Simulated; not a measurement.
# HSOF (singlet): PBE, r2SCAN, PBE0, B3LYP, r2SCANh, wB97M-V, B2PLYP, RKS PBE0, RPA-PBE over displaced geometries, cc-pVDZ, part 2 of 3

Gaussian basis; cc-pVDZ, all electrons in the functionals, frozen cores in the correlation of double hybrids and RPA. The steps go on from the part before.

## 11. B3LYP, charge 0, singlet

The input, in.yaml:

```yaml
crystal:
  periodic: [false, false, false]
  atoms:
    - {symbol: F, position_ang: [0.001948, 0.323099, 1.494280]}
    - {symbol: O, position_ang: [-0.081115, -0.649483, 0.353691]}
    - {symbol: S, position_ang: [0.077503, 0.117771, -1.023132]}
    - {symbol: H, position_ang: [-1.214710, 0.472871, -1.231275]}
basis:
  gaussian: {orbitals: cc-pVDZ}
magnetization: {spin_polarized: true, initial_magnetization: 0}
hamiltonian: {xc: {name: B3LYP}}
```

Started as:

```console
$ dft run in.yaml --threads 1 --pin off --events-out ev --progress --plain --max-ram 2393MiB
```

The log of the run, cut to the lines that bear on the results:

```text
Functional definition: B3LYP
  name "B3LYP"
  cite "Stephens, Devlin, Chabalowski & Frisch, J. Phys. Chem. 98, 11623 (1994) doi:10.1021/j100096a001"
  cite "Becke, Phys. Rev. A 38, 3098 (1988) doi:10.1103/PhysRevA.38.3098"
  cite "Lee, Yang & Parr, Phys. Rev. B 37, 785 (1988) doi:10.1103/PhysRevB.37.785"
  cite "Vosko, Wilk & Nusair, Can. J. Phys. 58, 1200 (1980) doi:10.1139/p80-159"
[...]
496 factors; integrals over basis functions are off by at most 1.3e-3 eV
[...]
mean field -15611.96395801 eV, -573.7290932877 hartree, gradient 6.3e-5 eV, S^2 0.000000; 0 other end points of the search recorded, 0 dependent functions left out
reference -15611.96410248 eV, -573.7290985968 hartree; 17, 17 occupied and 34, 34 virtual orbitals, 496 factors
Total energy: -15611.96410248 eV, -573.7290985968 hartree
```

It took 1.8 s on 1 thread of Intel Xeon at 2.80GHz, shared host.

From the report: ⟨S²⟩ of the determinant 0.000 (pure singlet: 0.00).

## 12. B3LYP, displaced geometry v1

The input, in.yaml:

```yaml
crystal:
  periodic: [false, false, false]
  atoms:
    - {symbol: F, position_ang: [-0.019233, 0.306850, 1.522583]}
    - {symbol: O, position_ang: [-0.103130, -0.681874, 0.370841]}
    - {symbol: S, position_ang: [0.103452, 0.144690, -1.048595]}
    - {symbol: H, position_ang: [-1.291537, 0.436975, -1.226936]}
basis:
  gaussian: {orbitals: cc-pVDZ}
magnetization: {spin_polarized: true, initial_magnetization: 0}
hamiltonian: {xc: {name: B3LYP}}
```

Launched as before.

The log of the run, cut to the lines that bear on the results:

```text
Functional definition: B3LYP
  name "B3LYP"
  cite "Stephens, Devlin, Chabalowski & Frisch, J. Phys. Chem. 98, 11623 (1994) doi:10.1021/j100096a001"
  cite "Becke, Phys. Rev. A 38, 3098 (1988) doi:10.1103/PhysRevA.38.3098"
  cite "Lee, Yang & Parr, Phys. Rev. B 37, 785 (1988) doi:10.1103/PhysRevB.37.785"
  cite "Vosko, Wilk & Nusair, Can. J. Phys. 58, 1200 (1980) doi:10.1139/p80-159"
[...]
495 factors; integrals over basis functions are off by at most 1.2e-3 eV
[...]
mean field -15611.96168823 eV, -573.7290098749 hartree, gradient 4.2e-5 eV, S^2 0.000000; 0 other end points of the search recorded, 0 dependent functions left out
reference -15611.96183377 eV, -573.7290152234 hartree; 17, 17 occupied and 34, 34 virtual orbitals, 495 factors
Total energy: -15611.96183377 eV, -573.7290152234 hartree
```

Wall time 1.9 s (1 thread of Intel Xeon at 2.80GHz, shared host).

From the report: ⟨S²⟩ of the determinant 0.000 (pure singlet: 0.00).

From charge 0, singlet: +0.2 kJ/mol.

## 13. B3LYP, displaced geometry v2

The input, in.yaml:

```yaml
crystal:
  periodic: [false, false, false]
  atoms:
    - {symbol: F, position_ang: [0.082349, 0.333634, 1.489627]}
    - {symbol: O, position_ang: [-0.165588, -0.630574, 0.360632]}
    - {symbol: S, position_ang: [0.069650, 0.104256, -1.024372]}
    - {symbol: H, position_ang: [-1.139455, 0.404087, -1.214301]}
basis:
  gaussian: {orbitals: cc-pVDZ}
magnetization: {spin_polarized: true, initial_magnetization: 0}
hamiltonian: {xc: {name: B3LYP}}
```

The command is unchanged.

The log of the run, cut to the lines that bear on the results:

```text
Functional definition: B3LYP
  name "B3LYP"
  cite "Stephens, Devlin, Chabalowski & Frisch, J. Phys. Chem. 98, 11623 (1994) doi:10.1021/j100096a001"
  cite "Becke, Phys. Rev. A 38, 3098 (1988) doi:10.1103/PhysRevA.38.3098"
  cite "Lee, Yang & Parr, Phys. Rev. B 37, 785 (1988) doi:10.1103/PhysRevB.37.785"
  cite "Vosko, Wilk & Nusair, Can. J. Phys. 58, 1200 (1980) doi:10.1139/p80-159"
[...]
495 factors; integrals over basis functions are off by at most 1.2e-3 eV
[...]
mean field -15611.75392724 eV, -573.7213747991 hartree, gradient 4.2e-5 eV, S^2 0.000000; 0 other end points of the search recorded, 0 dependent functions left out
reference -15611.75407283 eV, -573.7213801493 hartree; 17, 17 occupied and 34, 34 virtual orbitals, 495 factors
Total energy: -15611.75407283 eV, -573.7213801493 hartree
```

It took 1.7 s on 1 thread of Intel Xeon at 2.80GHz, shared host.

From the report: ⟨S²⟩ of the determinant 0.000 (pure singlet: 0.00).

From charge 0, singlet: +20.3 kJ/mol.

## 14. r2SCANh, charge 0, singlet

The input, in.yaml:

```yaml
crystal:
  periodic: [false, false, false]
  atoms:
    - {symbol: F, position_ang: [0.001948, 0.323099, 1.494280]}
    - {symbol: O, position_ang: [-0.081115, -0.649483, 0.353691]}
    - {symbol: S, position_ang: [0.077503, 0.117771, -1.023132]}
    - {symbol: H, position_ang: [-1.214710, 0.472871, -1.231275]}
basis:
  gaussian: {orbitals: cc-pVDZ}
magnetization: {spin_polarized: true, initial_magnetization: 0}
hamiltonian: {xc: {name: r2SCANh}}
```

Launched as before.

The log of the run, cut to the lines that bear on the results:

```text
Functional definition: r2SCANh
  name "r2SCANh"
  cite "Bursch, Neugebauer, Ehlert & Grimme, J. Chem. Phys. 156, 134105 (2022) doi:10.1063/5.0086040"
  cite "Furness, Kaplan, Ning, Perdew & Sun, J. Phys. Chem. Lett. 11, 8208 (2020) doi:10.1021/acs.jpclett.0c02405"
  cite "Furness, Kaplan, Ning, Perdew & Sun, J. Phys. Chem. Lett. 11, 9248 (2020) doi:10.1021/acs.jpclett.0c03077"
  parent r2scan
[...]
496 factors; integrals over basis functions are off by at most 1.3e-3 eV
[...]
mean field -15608.33480334 eV, -573.5957243136 hartree, gradient 3.7e-5 eV, S^2 0.000000; 0 other end points of the search recorded, 0 dependent functions left out
reference -15608.33480797 eV, -573.5957244837 hartree; 17, 17 occupied and 34, 34 virtual orbitals, 496 factors
Total energy: -15608.33480797 eV, -573.5957244837 hartree
```

Run time: 3.2 s. Hardware: 1 thread of Intel Xeon at 2.80GHz, shared host.

From the report: ⟨S²⟩ of the determinant 0.000 (pure singlet: 0.00).

## 15. r2SCANh, displaced geometry v2

The input, in.yaml:

```yaml
crystal:
  periodic: [false, false, false]
  atoms:
    - {symbol: F, position_ang: [0.082349, 0.333634, 1.489627]}
    - {symbol: O, position_ang: [-0.165588, -0.630574, 0.360632]}
    - {symbol: S, position_ang: [0.069650, 0.104256, -1.024372]}
    - {symbol: H, position_ang: [-1.139455, 0.404087, -1.214301]}
basis:
  gaussian: {orbitals: cc-pVDZ}
magnetization: {spin_polarized: true, initial_magnetization: 0}
hamiltonian: {xc: {name: r2SCANh}}
```

The command is unchanged.

The log of the run, cut to the lines that bear on the results:

```text
Functional definition: r2SCANh
  name "r2SCANh"
  cite "Bursch, Neugebauer, Ehlert & Grimme, J. Chem. Phys. 156, 134105 (2022) doi:10.1063/5.0086040"
  cite "Furness, Kaplan, Ning, Perdew & Sun, J. Phys. Chem. Lett. 11, 8208 (2020) doi:10.1021/acs.jpclett.0c02405"
  cite "Furness, Kaplan, Ning, Perdew & Sun, J. Phys. Chem. Lett. 11, 9248 (2020) doi:10.1021/acs.jpclett.0c03077"
  parent r2scan
[...]
495 factors; integrals over basis functions are off by at most 1.2e-3 eV
[...]
mean field -15608.13540792 eV, -573.5883966668 hartree, gradient 2.9e-5 eV, S^2 0.000000; 0 other end points of the search recorded, 0 dependent functions left out
reference -15608.13541238 eV, -573.5883968308 hartree; 17, 17 occupied and 34, 34 virtual orbitals, 495 factors
Total energy: -15608.13541238 eV, -573.5883968308 hartree
```

Run time: 3.1 s. Hardware: 1 thread of Intel Xeon at 2.80GHz, shared host.

From the report: ⟨S²⟩ of the determinant 0.000 (pure singlet: 0.00).

From charge 0, singlet: +19.2 kJ/mol.

## 16. wB97M-V, charge 0, singlet

The input, in.yaml:

```yaml
crystal:
  periodic: [false, false, false]
  atoms:
    - {symbol: F, position_ang: [0.001948, 0.323099, 1.494280]}
    - {symbol: O, position_ang: [-0.081115, -0.649483, 0.353691]}
    - {symbol: S, position_ang: [0.077503, 0.117771, -1.023132]}
    - {symbol: H, position_ang: [-1.214710, 0.472871, -1.231275]}
basis:
  gaussian: {orbitals: cc-pVDZ}
magnetization: {spin_polarized: true, initial_magnetization: 0}
hamiltonian: {xc: {name: wB97M-V}}
output: {orbitals: {seedname: orbitals}}
```

The command is unchanged.

The log of the run, cut to the lines that bear on the results:

```text
Functional definition: wB97M-V
  name "wB97M-V"
  cite "Mardirossian & Head-Gordon, J. Chem. Phys. 144, 214110 (2016) doi:10.1063/1.4952647"
  cite "Becke, J. Chem. Phys. 107, 8554 (1997) doi:10.1063/1.475007"
  cite "Vydrov & Van Voorhis, J. Chem. Phys. 133, 244103 (2010) doi:10.1063/1.3521275"
  # Of w^i u^j: cxij and so on, Table III.
[...]
  gx(w, u) = 1 - cx + cx01*u + cx10*w
[...]
496 factors; integrals over basis functions are off by at most 1.3e-3 eV
118 factors; integrals over basis functions are off by at most 7.7e-6 eV
[...]
mean field -15609.60584998 eV, -573.6424344157 hartree, gradient 5.4e-5 eV, S^2 0.000000; 0 other end points of the search recorded, 0 dependent functions left out
reference -15609.60587104 eV, -573.6424351899 hartree; 17, 17 occupied and 34, 34 virtual orbitals, 496 factors
Total energy: -15609.60587104 eV, -573.6424351899 hartree
```

It took 6.5 s on 1 thread of Intel Xeon at 2.80GHz, shared host.

From the report: ⟨S²⟩ of the determinant 0.000 (pure singlet: 0.00).

## 17. wB97M-V, displaced geometry v1

The input, in.yaml:

```yaml
crystal:
  periodic: [false, false, false]
  atoms:
    - {symbol: F, position_ang: [-0.019233, 0.306850, 1.522583]}
    - {symbol: O, position_ang: [-0.103130, -0.681874, 0.370841]}
    - {symbol: S, position_ang: [0.103452, 0.144690, -1.048595]}
    - {symbol: H, position_ang: [-1.291537, 0.436975, -1.226936]}
basis:
  gaussian: {orbitals: cc-pVDZ}
magnetization: {spin_polarized: true, initial_magnetization: 0}
hamiltonian: {xc: {name: wB97M-V}}
output: {orbitals: {seedname: orbitals}}
```

The command is unchanged.

The log of the run, cut to the lines that bear on the results:

```text
Functional definition: wB97M-V
  name "wB97M-V"
  cite "Mardirossian & Head-Gordon, J. Chem. Phys. 144, 214110 (2016) doi:10.1063/1.4952647"
  cite "Becke, J. Chem. Phys. 107, 8554 (1997) doi:10.1063/1.475007"
  cite "Vydrov & Van Voorhis, J. Chem. Phys. 133, 244103 (2010) doi:10.1063/1.3521275"
  # Of w^i u^j: cxij and so on, Table III.
[...]
  gx(w, u) = 1 - cx + cx01*u + cx10*w
[...]
495 factors; integrals over basis functions are off by at most 1.2e-3 eV
118 factors; integrals over basis functions are off by at most 8.1e-6 eV
[...]
mean field -15609.57229801 eV, -573.6412014037 hartree, gradient 5.1e-5 eV, S^2 0.000000; 0 other end points of the search recorded, 0 dependent functions left out
reference -15609.57231934 eV, -573.6412021875 hartree; 17, 17 occupied and 34, 34 virtual orbitals, 495 factors
Total energy: -15609.57231934 eV, -573.6412021875 hartree
```

Run time: 6.5 s. Hardware: 1 thread of Intel Xeon at 2.80GHz, shared host.

From the report: ⟨S²⟩ of the determinant 0.000 (pure singlet: 0.00).

From charge 0, singlet: +3.2 kJ/mol.

## 18. wB97M-V, displaced geometry v2

The input, in.yaml:

```yaml
crystal:
  periodic: [false, false, false]
  atoms:
    - {symbol: F, position_ang: [0.082349, 0.333634, 1.489627]}
    - {symbol: O, position_ang: [-0.165588, -0.630574, 0.360632]}
    - {symbol: S, position_ang: [0.069650, 0.104256, -1.024372]}
    - {symbol: H, position_ang: [-1.139455, 0.404087, -1.214301]}
basis:
  gaussian: {orbitals: cc-pVDZ}
magnetization: {spin_polarized: true, initial_magnetization: 0}
hamiltonian: {xc: {name: wB97M-V}}
output: {orbitals: {seedname: orbitals}}
```

Same command.

The log of the run, cut to the lines that bear on the results:

```text
Functional definition: wB97M-V
  name "wB97M-V"
  cite "Mardirossian & Head-Gordon, J. Chem. Phys. 144, 214110 (2016) doi:10.1063/1.4952647"
  cite "Becke, J. Chem. Phys. 107, 8554 (1997) doi:10.1063/1.475007"
  cite "Vydrov & Van Voorhis, J. Chem. Phys. 133, 244103 (2010) doi:10.1063/1.3521275"
  # Of w^i u^j: cxij and so on, Table III.
[...]
  gx(w, u) = 1 - cx + cx01*u + cx10*w
[...]
495 factors; integrals over basis functions are off by at most 1.2e-3 eV
118 factors; integrals over basis functions are off by at most 7.6e-6 eV
[...]
mean field -15609.41645119 eV, -573.6354741388 hartree, gradient 5.2e-5 eV, S^2 0.000000; 0 other end points of the search recorded, 0 dependent functions left out
reference -15609.41647180 eV, -573.6354748962 hartree; 17, 17 occupied and 34, 34 virtual orbitals, 495 factors
Total energy: -15609.41647180 eV, -573.6354748962 hartree
```

Wall time 6.5 s (1 thread of Intel Xeon at 2.80GHz, shared host).

From the report: ⟨S²⟩ of the determinant 0.000 (pure singlet: 0.00).

From charge 0, singlet: +18.3 kJ/mol.

## 19. B2PLYP, charge 0, singlet

The input, in.yaml:

```yaml
crystal:
  periodic: [false, false, false]
  atoms:
    - {symbol: F, position_ang: [0.001948, 0.323099, 1.494280]}
    - {symbol: O, position_ang: [-0.081115, -0.649483, 0.353691]}
    - {symbol: S, position_ang: [0.077503, 0.117771, -1.023132]}
    - {symbol: H, position_ang: [-1.214710, 0.472871, -1.231275]}
basis:
  gaussian: {orbitals: cc-pVDZ}
magnetization: {spin_polarized: true, initial_magnetization: 0}
hamiltonian: {xc: {name: B2PLYP}}
correlation: {electrons: outside_noble_gas}
```

Launched as before.

The log of the run, cut to the lines that bear on the results:

```text
Functional definition: B2PLYP
  name "B2PLYP"
  cite "Grimme, J. Chem. Phys. 124, 034108 (2006) doi:10.1063/1.2148954"
  cite "Becke, Phys. Rev. A 38, 3098 (1988) doi:10.1103/PhysRevA.38.3098"
  cite "Lee, Yang & Parr, Phys. Rev. B 37, 785 (1988) doi:10.1103/PhysRevB.37.785"
[...]
496 factors; integrals over basis functions are off by at most 1.3e-3 eV
[...]
mean field -15599.21826397 eV, -573.2606976709 hartree, gradient 3.0e-6 eV, S^2 0.000000; 2 other end points of the search recorded, 0 dependent functions left out
7 core orbitals not correlated: weight in the atoms' cores, before any rotation towards them, 1.000 or more for the frozen orbitals, at most 0.000 for the correlated occupied ones
reference -15599.21835662 eV, -573.2607010757 hartree; 10, 10 occupied and 34, 34 virtual orbitals, 496 factors
second order -17.65771747 eV of doubles, -0.00000000 eV of singles
Total energy: -15603.98594033 eV, -573.4359065457 hartree
```

Run time: 3.9 s. Hardware: 1 thread of Intel Xeon at 2.80GHz, shared host.

From the report: ⟨S²⟩ of the determinant 0.000 (pure singlet: 0.00).

## 20. B2PLYP, displaced geometry v1

The input, in.yaml:

```yaml
crystal:
  periodic: [false, false, false]
  atoms:
    - {symbol: F, position_ang: [-0.019233, 0.306850, 1.522583]}
    - {symbol: O, position_ang: [-0.103130, -0.681874, 0.370841]}
    - {symbol: S, position_ang: [0.103452, 0.144690, -1.048595]}
    - {symbol: H, position_ang: [-1.291537, 0.436975, -1.226936]}
basis:
  gaussian: {orbitals: cc-pVDZ}
magnetization: {spin_polarized: true, initial_magnetization: 0}
hamiltonian: {xc: {name: B2PLYP}}
correlation: {electrons: outside_noble_gas}
```

Launched as before.

The log of the run, cut to the lines that bear on the results:

```text
Functional definition: B2PLYP
  name "B2PLYP"
  cite "Grimme, J. Chem. Phys. 124, 034108 (2006) doi:10.1063/1.2148954"
  cite "Becke, Phys. Rev. A 38, 3098 (1988) doi:10.1103/PhysRevA.38.3098"
  cite "Lee, Yang & Parr, Phys. Rev. B 37, 785 (1988) doi:10.1103/PhysRevB.37.785"
[...]
495 factors; integrals over basis functions are off by at most 1.2e-3 eV
[...]
mean field -15599.15357443 eV, -573.2583203742 hartree, gradient 8.0e-6 eV, S^2 0.000000; 2 other end points of the search recorded, 0 dependent functions left out
7 core orbitals not correlated: weight in the atoms' cores, before any rotation towards them, 1.000 or more for the frozen orbitals, at most 0.000 for the correlated occupied ones
reference -15599.15366745 eV, -573.2583237927 hartree; 10, 10 occupied and 34, 34 virtual orbitals, 495 factors
second order -17.85831178 eV of doubles, -0.00000000 eV of singles
Total energy: -15603.97541163 eV, -573.4355196230 hartree
```

Run time: 4 s. Hardware: 1 thread of Intel Xeon at 2.80GHz, shared host.

From the report: ⟨S²⟩ of the determinant 0.000 (pure singlet: 0.00).

From charge 0, singlet: +1.0 kJ/mol.

(Continued in part 3 of 3.)
